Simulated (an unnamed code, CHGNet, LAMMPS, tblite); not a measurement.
Elastic constant C11 of rock-salt PbSe: levels of theory against measurement

Reference value: 124 GPa (measured, temperature not stated, no zero-point or thermal correction; as tabulated in Oses et al. (2018), arXiv:1811.08464).

**Question.** What do ionic model fan2014, GFN2-xTB, CHGNet-r²SCAN, LDA, PBE, PBE+SOC, PBEsol, PBEsol+SOC, r²SCAN, B3LYP (VWN-RPA form), HSE06, PBE0 give, and how far is each from the reference?

**Answer.** 
| level (code) | value (GPa) | cell (Å³/atom) | difference (%) |
|---|---|---|---|
| ionic model fan2014 (rigid ions, LAMMPS) | 131 | 28.16 | +5.6 |
| GFN2-xTB (tblite) | 106 | 28.90 | -14.5 |
| CHGNet-r²SCAN | 44.3 | 29.53 | -64 |
| LDA (unnamed code) | 151 | 27.57 | +22 |
| PBE (unnamed code) | 115 | 30.05 | -7.3 |
| PBE+SOC (unnamed code) | 111 | 29.87 | -10.5 |
| PBEsol (unnamed code) | 138 | 28.42 | +11.3 |
| PBEsol+SOC (unnamed code) | 133 | 28.18 | +7.3 |
| r²SCAN (unnamed code) | 128 | 29.47 | +3.2 |
| B3LYP (VWN-RPA form) (unnamed code) | 105 | 31.15 | -15.3 |
| HSE06 (unnamed code) | 126 | 29.38 | +1.6 |
| PBE0 (unnamed code) | 127 | 29.41 | +2.4 |

The reference's temperature isn't stated, so close values are not ranked against it. Off by more than 25 %, or 35 % on the side where a correction would as a rule narrow the miss (bounds picked here): CHGNet-r²SCAN (-64 %).

The measured value isn't corrected to a static lattice, so vibrations enter the comparison. A static lattice is as a rule stiffer than a warm one, by over a tenth in soft solids.  Density-functional levels without +SOC have no spin–orbit coupling. GFN2-xTB: the method was fitted mainly to molecules. GFN2-xTB: the run uses a supercell at the zone centre in place of a k mesh. LDA, PBE+SOC: the solid has no gap at this level, which affects its response. Each level is taken at its own relaxed cell. Cutoffs and k meshes differ between the levels. The unnamed code's density-functional and Hartree–Fock values are scalar-relativistic unless marked +SOC, with PAW data made under PBE.

Empirical potentials (ionic model fan2014) are fitted to chosen data: where that held the value shown, agreement is built in, and what lay outside the fit can be far off. Machine-learned potentials (CHGNet-r²SCAN) are trained on DFT data: a solid inside that data is no test of them.

Differences are worked out from the printed values.

The unnamed code is a first-principles code.
